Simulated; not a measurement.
# AlSiH (singlet): PBE, r2SCAN, PBE0 over a scan of the scale of all distances, cc-pVTZ

Aim: run AlSiH (singlet) with these functionals over a scan of the scale of all distances, and hold them against the top wave-function level at the same points.

Program: an electronic-structure code, Gaussian basis. Level of theory: cc-pVTZ, all electrons in the functionals. These are calculated values, not measurements.

To be run: PBE, r2SCAN, PBE0, at 0.874; 1.000; 1.121; 1.326; 1.518; 1.747; 1.973; 2.399.

19 further runs of the same task are left out: 2 for a known fault of the program, 14 that didn't finish, 3 set aside as unsound or not needed.

**1. What is computed**

The geometry derives from a PBE0/def2-TZVP stationary point (not a proven minimum). All distances are scaled together.

3 atoms, charge 0, spin multiplicity 1.

Atoms are counted from 1 here; the program's logs count them from 0.

Bond lengths: Si1–Al2 2.354 Å, Al2–H3 1.595 Å. Angles: Si1–Al2–H3 180.0°.

No dispersion term is added.

The geometry shown and the zero of energy belong to the point 1.000. The yardstick, UCCSD(T), and other wave-function levels (R restricted, U unrestricted, valence and pair active spaces) come from earlier runs.

**2. PBE, 0.874**

in.yaml reads:

```yaml
crystal:
  periodic: [false, false, false]
  atoms:
    - {symbol: Si, position_ang: [0.000000, 0.000000, 1.836103]}
    - {symbol: Al, position_ang: [0.000000, 0.000000, -0.221121]}
    - {symbol: H, position_ang: [0.000000, 0.000000, -1.614982]}
basis:
  gaussian: {orbitals: cc-pVTZ}
magnetization: {spin_polarized: true, initial_magnetization: 0}
hamiltonian: {xc: {name: PBE}}
output: {orbitals: {seedname: orbitals}}
```

Command:

```bash
$ dft run in.yaml --threads 1 --pin off --events-out ev --progress --plain --max-ram 2393MiB
```

What it wrote, shortened:

```text
Functional definition: PBE
  name "PBE"
  cite "Perdew, Burke & Ernzerhof, Phys. Rev. Lett. 77, 3865 (1996) doi:10.1103/PhysRevLett.77.3865"
  parent pbe
[...]
608 factors; their error is unknown
[...]
mean field -14479.42567796 eV, -532.1090791577 hartree, gradient 1.5e-5 eV, S^2 1.010406; 12 other end points of the search recorded, 0 dependent functions left out
reference -14479.42571200 eV, -532.1090804088 hartree; 14, 14 occupied and 68, 68 virtual orbitals, 608 factors
Total energy: -14479.42571200 eV, -532.1090804088 hartree
```

It took 13 s on 1 thread of Arm Neoverse V2, shared host.

From the report: ⟨S²⟩ of the determinant 1.010 (pure singlet: 0.00). The determinant is far from a pure spin state, so its energy mixes those of several spin states (harmless only where they are near-degenerate, as at dissociation).

**3. PBE, 1.000**

in.yaml reads:

```yaml
crystal:
  periodic: [false, false, false]
  atoms:
    - {symbol: Si, position_ang: [0.000000, 0.000000, 2.100805]}
    - {symbol: Al, position_ang: [0.000000, 0.000000, -0.252999]}
    - {symbol: H, position_ang: [0.000000, 0.000000, -1.847805]}
basis:
  gaussian: {orbitals: cc-pVTZ}
magnetization: {spin_polarized: true, initial_magnetization: 0}
hamiltonian: {xc: {name: PBE}}
output: {orbitals: {seedname: orbitals}}
```

The command is unchanged.

What it wrote, shortened:

```text
Functional definition: PBE
  name "PBE"
  cite "Perdew, Burke & Ernzerhof, Phys. Rev. Lett. 77, 3865 (1996) doi:10.1103/PhysRevLett.77.3865"
  parent pbe
[...]
608 factors; their error is unknown
[...]
mean field -14480.48391850 eV, -532.1479687805 hartree, gradient 5.6e-6 eV, S^2 1.010368; 9 other end points of the search recorded, 0 dependent functions left out
reference -14480.48395269 eV, -532.1479700368 hartree; 14, 14 occupied and 68, 68 virtual orbitals, 608 factors
Total energy: -14480.48395269 eV, -532.1479700368 hartree
```

Wall time 11 s (1 thread of Arm Neoverse V2, shared host).

From the report: ⟨S²⟩ of the determinant 1.010 (pure singlet: 0.00). The determinant is far from a pure spin state, so its energy mixes those of several spin states (harmless only where they are near-degenerate, as at dissociation).

**4. PBE, 1.121**

in.yaml reads:

```yaml
crystal:
  periodic: [false, false, false]
  atoms:
    - {symbol: Si, position_ang: [0.000000, 0.000000, 2.355002]}
    - {symbol: Al, position_ang: [0.000000, 0.000000, -0.283612]}
    - {symbol: H, position_ang: [0.000000, 0.000000, -2.071390]}
basis:
  gaussian: {orbitals: cc-pVTZ}
magnetization: {spin_polarized: true, initial_magnetization: 0}
hamiltonian: {xc: {name: PBE}}
output: {orbitals: {seedname: orbitals}}
```

Launched as before.

What it wrote, shortened:

```text
Functional definition: PBE
  name "PBE"
  cite "Perdew, Burke & Ernzerhof, Phys. Rev. Lett. 77, 3865 (1996) doi:10.1103/PhysRevLett.77.3865"
  parent pbe
[...]
608 factors; their error is unknown
[...]
mean field -14480.10508352 eV, -532.1340468516 hartree, gradient 1.1e-5 eV, S^2 1.010426; 9 other end points of the search recorded, 0 dependent functions left out
reference -14480.10511805 eV, -532.1340481207 hartree; 14, 14 occupied and 68, 68 virtual orbitals, 608 factors
Total energy: -14480.10511805 eV, -532.1340481207 hartree
```

Wall time 12 s (1 thread of Arm Neoverse V2, shared host).

From the report: ⟨S²⟩ of the determinant 1.010 (pure singlet: 0.00). The determinant is far from a pure spin state, so its energy mixes those of several spin states (harmless only where they are near-degenerate, as at dissociation).

From 1.000: +0.379 eV.

**5. PBE, 1.326**

in.yaml reads:

```yaml
crystal:
  periodic: [false, false, false]
  atoms:
    - {symbol: Si, position_ang: [0.000000, 0.000000, 2.785667]}
    - {symbol: Al, position_ang: [0.000000, 0.000000, -0.335477]}
    - {symbol: H, position_ang: [0.000000, 0.000000, -2.450190]}
basis:
  gaussian: {orbitals: cc-pVTZ}
magnetization: {spin_polarized: true, initial_magnetization: 0}
hamiltonian: {xc: {name: PBE}}
output: {orbitals: {seedname: orbitals}}
```

The command is unchanged.

What it wrote, shortened:

```text
Functional definition: PBE
  name "PBE"
  cite "Perdew, Burke & Ernzerhof, Phys. Rev. Lett. 77, 3865 (1996) doi:10.1103/PhysRevLett.77.3865"
  parent pbe
[...]
608 factors; their error is unknown
[...]
mean field -14478.71492476 eV, -532.0829594596 hartree, gradient 1.2e-5 eV, S^2 1.010621; 16 other end points of the search recorded, 0 dependent functions left out
reference -14478.71496059 eV, -532.0829607760 hartree; 14, 14 occupied and 68, 68 virtual orbitals, 608 factors
Total energy: -14478.71496059 eV, -532.0829607760 hartree
```

Wall time 13 s (1 thread of Arm Neoverse V2, shared host).

From the report: ⟨S²⟩ of the determinant 1.011 (pure singlet: 0.00). The determinant is far from a pure spin state, so its energy mixes those of several spin states (harmless only where they are near-degenerate, as at dissociation).

From 1.000: +1.769 eV.

**6. PBE, 1.518**

in.yaml reads:

```yaml
crystal:
  periodic: [false, false, false]
  atoms:
    - {symbol: Si, position_ang: [0.000000, 0.000000, -3.189021]}
    - {symbol: Al, position_ang: [0.000000, 0.000000, 0.384053]}
    - {symbol: H, position_ang: [0.000000, 0.000000, 2.804968]}
basis:
  gaussian: {orbitals: cc-pVTZ}
magnetization: {spin_polarized: true, initial_magnetization: 0}
hamiltonian: {xc: {name: PBE}}
output: {orbitals: {seedname: orbitals}}
```

The command is unchanged.

What it wrote, shortened:

```text
Functional definition: PBE
  name "PBE"
  cite "Perdew, Burke & Ernzerhof, Phys. Rev. Lett. 77, 3865 (1996) doi:10.1103/PhysRevLett.77.3865"
  parent pbe
[...]
608 factors; their error is unknown
[...]
mean field -14477.55885379 eV, -532.0404746349 hartree, gradient 9.7e-6 eV, S^2 1.011019; 18 other end points of the search recorded, 0 dependent functions left out
reference -14477.55889014 eV, -532.0404759706 hartree; 14, 14 occupied and 68, 68 virtual orbitals, 608 factors
Total energy: -14477.55889014 eV, -532.0404759706 hartree
```

It took 20 s on 1 thread of Arm Neoverse V2, shared host.

From the report: ⟨S²⟩ of the determinant 1.011 (pure singlet: 0.00). The determinant is far from a pure spin state, so its energy mixes those of several spin states (harmless only where they are near-degenerate, as at dissociation).

From 1.000: +2.925 eV.

**7. PBE, 1.747**

in.yaml reads:

```yaml
crystal:
  periodic: [false, false, false]
  atoms:
    - {symbol: Si, position_ang: [0.000000, 0.000000, -3.670106]}
    - {symbol: Al, position_ang: [0.000000, 0.000000, 0.441990]}
    - {symbol: H, position_ang: [0.000000, 0.000000, 3.228116]}
basis:
  gaussian: {orbitals: cc-pVTZ}
magnetization: {spin_polarized: true, initial_magnetization: 0}
hamiltonian: {xc: {name: PBE}}
output: {orbitals: {seedname: orbitals}}
```

Launched as before.

What it wrote, shortened:

```text
Functional definition: PBE
  name "PBE"
  cite "Perdew, Burke & Ernzerhof, Phys. Rev. Lett. 77, 3865 (1996) doi:10.1103/PhysRevLett.77.3865"
  parent pbe
[...]
608 factors; their error is unknown
[...]
mean field -14476.57447291 eV, -532.0042993049 hartree, gradient 3.0e-6 eV, S^2 1.071456; 21 other end points of the search recorded, 0 dependent functions left out
reference -14476.57451160 eV, -532.0043007268 hartree; 14, 14 occupied and 68, 68 virtual orbitals, 608 factors
Total energy: -14476.57451160 eV, -532.0043007268 hartree
```

It took 26 s on 1 thread of Arm Neoverse V2, shared host.

From the report: ⟨S²⟩ of the determinant 1.071 (pure singlet: 0.00). The determinant is far from a pure spin state, so its energy mixes those of several spin states (harmless only where they are near-degenerate, as at dissociation).

From 1.000: +3.909 eV.

**8. PBE, 1.973**

in.yaml reads:

```yaml
crystal:
  periodic: [false, false, false]
  atoms:
    - {symbol: Si, position_ang: [0.000000, 0.000000, 4.144888]}
    - {symbol: Al, position_ang: [0.000000, 0.000000, -0.499168]}
    - {symbol: H, position_ang: [0.000000, 0.000000, -3.645720]}
basis:
  gaussian: {orbitals: cc-pVTZ}
magnetization: {spin_polarized: true, initial_magnetization: 0}
hamiltonian: {xc: {name: PBE}}
output: {orbitals: {seedname: orbitals}}
```

The command is unchanged.

What it wrote, shortened:

```text
Functional definition: PBE
  name "PBE"
  cite "Perdew, Burke & Ernzerhof, Phys. Rev. Lett. 77, 3865 (1996) doi:10.1103/PhysRevLett.77.3865"
  parent pbe
[...]
608 factors; their error is unknown
[...]
mean field -14475.95200894 eV, -531.9814241758 hartree, gradient 6.5e-6 eV, S^2 1.348797; 22 other end points of the search recorded, 0 dependent functions left out
reference -14475.95205061 eV, -531.9814257071 hartree; 14, 14 occupied and 68, 68 virtual orbitals, 608 factors
Total energy: -14475.95205061 eV, -531.9814257071 hartree
```

Wall time 25 s (1 thread of Arm Neoverse V2, shared host).

From the report: ⟨S²⟩ of the determinant 1.349 (pure singlet: 0.00). The determinant is far from a pure spin state, so its energy mixes those of several spin states (harmless only where they are near-degenerate, as at dissociation).

From 1.000: +4.532 eV.

**9. PBE, 2.399**

in.yaml reads:

```yaml
crystal:
  periodic: [false, false, false]
  atoms:
    - {symbol: Si, position_ang: [0.000000, 0.000000, 5.039830]}
    - {symbol: Al, position_ang: [0.000000, 0.000000, -0.606945]}
    - {symbol: H, position_ang: [0.000000, 0.000000, -4.432885]}
basis:
  gaussian: {orbitals: cc-pVTZ}
magnetization: {spin_polarized: true, initial_magnetization: 0}
hamiltonian: {xc: {name: PBE}}
output: {orbitals: {seedname: orbitals}}
```

Same command.

What it wrote, shortened:

```text
Functional definition: PBE
  name "PBE"
  cite "Perdew, Burke & Ernzerhof, Phys. Rev. Lett. 77, 3865 (1996) doi:10.1103/PhysRevLett.77.3865"
  parent pbe
[...]
608 factors; their error is unknown
[...]
mean field -14475.35318049 eV, -531.9594176362 hartree, gradient 7.4e-6 eV, S^2 2.003319; 20 other end points of the search recorded, 0 dependent functions left out
reference -14475.35322714 eV, -531.9594193507 hartree; 14, 14 occupied and 68, 68 virtual orbitals, 608 factors
Total energy: -14475.35322714 eV, -531.9594193507 hartree
```

Wall time 32 s (1 thread of Arm Neoverse V2, shared host).

From the report: ⟨S²⟩ of the determinant 2.003 (pure singlet: 0.00). The determinant is far from a pure spin state, so its energy mixes those of several spin states (harmless only where they are near-degenerate, as at dissociation).

From 1.000: +5.131 eV.

**10. r2SCAN, 0.874**

in.yaml reads:

```yaml
crystal:
  periodic: [false, false, false]
  atoms:
    - {symbol: Si, position_ang: [0.000000, 0.000000, 1.836103]}
    - {symbol: Al, position_ang: [0.000000, 0.000000, -0.221121]}
    - {symbol: H, position_ang: [0.000000, 0.000000, -1.614982]}
basis:
  gaussian: {orbitals: cc-pVTZ}
magnetization: {spin_polarized: true, initial_magnetization: 0}
hamiltonian: {xc: {name: r2SCAN}}
output: {forces: true}
```

The command is unchanged.

What it wrote:

```text
Functional definition: r2SCAN
  name "r2SCAN"
  cite "Furness, Kaplan, Ning, Perdew & Sun, J. Phys. Chem. Lett. 11, 8208 (2020) doi:10.1021/acs.jpclett.0c02405"
  cite "Furness, Kaplan, Ning, Perdew & Sun, J. Phys. Chem. Lett. 11, 9248 (2020) doi:10.1021/acs.jpclett.0c03077"
  parent r2scan
  parameter k0 = 0.174
  parameter k1 = 0.065
  parameter a1 = 4.9479
  exchange = r2scan_x(k0 = k0, k1 = k1, a1 = a1)
  correlation = r2scan_c
608 factors; their error is unknown
mean field evaluation 1: about -14483.8793 eV, gradient 1.0e1 eV
mean field evaluation 2: about -14484.1365 eV, gradient 9.1e0 eV
mean field evaluation 4: about -14484.7565 eV, gradient 2.4e0 eV
mean field evaluation 8: about -14484.7601 eV, gradient 2.6e0 eV
mean field evaluation 16: about -14485.7947 eV, gradient 8.4e-3 eV
mean field evaluation 32: about -14483.8793 eV, gradient 1.0e1 eV
mean field evaluation 64: about -14484.7802 eV, gradient 8.3e-2 eV
mean field evaluation 96: about -14484.9417 eV, gradient 1.1e0 eV
mean field evaluation 128: about -14485.7697 eV, gradient 8.9e-6 eV
mean field -14485.76965042 eV, -532.3422158458 hartree, gradient 8.9e-6 eV, S^2 1.021090; 11 other end points of the search recorded, 0 dependent functions left out
the calculation of the forces begins
reference -14485.76966423 eV, -532.3422163529 hartree; 14, 14 occupied and 68, 68 virtual orbitals, 608 factors
Total energy: -14485.76966423 eV, -532.3422163529 hartree
Atom 0 at     0.000000     0.000000     1.836103 Å, force    -0.000000     0.000000     5.265418 eV/Å
Atom 1 at     0.000000     0.000000    -0.221121 Å, force     0.000000    -0.000000    -1.279133 eV/Å
Atom 2 at     0.000000     0.000000    -1.614982 Å, force    -0.000000     0.000000    -3.986284 eV/Å
Dipole moment:    -0.000000    -0.000000    -0.481907 e Å
```

Wall time 28 s (1 thread of Arm Neoverse V2, shared host).

From the report: ⟨S²⟩ of the determinant 1.021 (pure singlet: 0.00). The determinant is far from a pure spin state, so its energy mixes those of several spin states (harmless only where they are near-degenerate, as at dissociation).

(Continued in part 2 of 3.)
